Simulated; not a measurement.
SnS: computed property card

SnS:
```
SnS
1.0
    8.62223     0.00000     0.00000
    0.00000     3.94066     0.00000
    0.00000     0.00000     5.91188
Sn S
4 4
Direct
  0.62299   0.25000   0.67784
  0.12299   0.25000   0.82216
  0.37701   0.75000   0.32216
  0.87701   0.75000   0.17784
  0.67647   0.25000   0.11848
  0.17647   0.25000   0.38152
  0.32353   0.75000   0.88152
  0.82353   0.75000   0.61848
```

Space group Pnma (No. 62); conventional cell a = 8.622 Å, b = 3.941 Å, c = 5.912 Å, α = β = γ = 90.00°.

Method: HSE06 in a plane-wave PAW code. The cell and atoms are relaxed at this level. Other levels are named where they apply.

Cell and energy:

* **Volume per atom**: 25.11 Å³
* **Density**: 4.99 g/cm³

Electronic structure:

* **Band gap**: 0.85 eV (indirect)
* **Valence-band maximum**: on the Γ–Z line, 35 % of the way from Γ (k = 0.000, 0.000, 0.174 in fractions of the reciprocal vectors)
* **Conduction-band minimum**: at T (k = 0.000, 0.500, 0.500 in fractions of the reciprocal vectors)
* **Smallest direct gap on the standard path**: 1.50 eV
* **Gap with spin–orbit coupling**: 0.84 eV (at the special points and the edges found without it)

Mechanics:

- Bulk modulus (Birch–Murnaghan fit) = 20.2 GPa
- Pressure derivative B′ = 11.5

Charges:

- Bader charges: Sn +1.04, S -1.04 e

Measured values beside these (the calculation is for a static lattice, so differences also hold thermal and zero-point effects unless the basis says static lattice):

```tsv
quantity	measured	HSE06	basis and source
gap (eV)	1.08	0.85 (0.84 with spin–orbit coupling)	compiled measured gap; kind and temperature not stated; temperature not stated; as given in Manish Kothakonda, Aaron D. Kaplan, Eric B. Isaacs et al., ACS Materials Au (2022), arXiv:2208.02841
```

The HSE06 relaxation kept the symmetry of its start. The volume moved by 49 % from the start of the relaxation. The hybrid was solved on a coarse mesh, the path and, where they were found, the r²SCAN edge points; its band edges are the extreme levels among these. Spin–orbit coupling is left out wherever it is not named.

Potentials: the later of the program's two PAW sets.
